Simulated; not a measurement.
## In: computed property card

In:
```cif
data_In2
_chemical_formula_sum 'In2'
_space_group_name_H-M_alt 'I4/mmm'
_space_group_IT_number 139
_space_group_name_Hall '-I 4 2'
_cell_length_a 3.36512
_cell_length_b 3.36512
_cell_length_c 4.51581
_cell_angle_alpha 90.000
_cell_angle_beta 90.000
_cell_angle_gamma 90.000
loop_
_atom_site_label
_atom_site_type_symbol
_atom_site_symmetry_multiplicity
_atom_site_Wyckoff_symbol
_atom_site_fract_x
_atom_site_fract_y
_atom_site_fract_z
_atom_site_occupancy
In1 In 2 a 0.00000 0.00000 0.00000 1
```
(The calculation used a cell of 1 atom; values per cell refer to that cell.)

Space group I4/mmm (No. 139), body-centred tetragonal; conventional cell a = b = 3.365 Å, c = 4.516 Å, α = β = γ = 90.00°.

Method: PBEsol (plane waves, PAW). The cell and atoms are relaxed at this level. Other levels are named where they apply.

Cell and energy:

```json
{
  "volume_per_atom": "25.57 Å³",
  "density": "7.46 g/cm³"
}
```

Electronic structure:

```json
{
  "electronic_character": "metallic (no gap)",
  "Density of states at the Fermi level": "0.43 states/eV per atom (mean over ±0.08 eV)"
}
```

Measured values beside these (the calculation is for a static lattice, so differences also hold thermal and zero-point effects unless the basis says static lattice):

```tsv
quantity	measured	PBEsol	basis and source
V (Å³/atom)	25.70	25.57	static lattice; 0 K; as given in K. Lejaeghere, V. Van Speybroeck, G. Van Oost et al., Critical reviews in solid state and materials sciences (2013), arXiv:1204.2733
```

Its axis ratio c/a = 1.34 departs by over 6 % from that of the usual cell of this phase: another minimum, or an error of the functional. The cell keeps a stress of up to 0.2 GPa. Symmetry was held in the PBEsol relaxation; its stability against distortions is not shown here. The volume moved by -51 % from the start of the relaxation. Axis ratios of metals converge slowly with the k-mesh, so a and c are less sure than the volume. Spin–orbit coupling is left out wherever it is not named.

Potentials: the later of the program's two PAW sets.
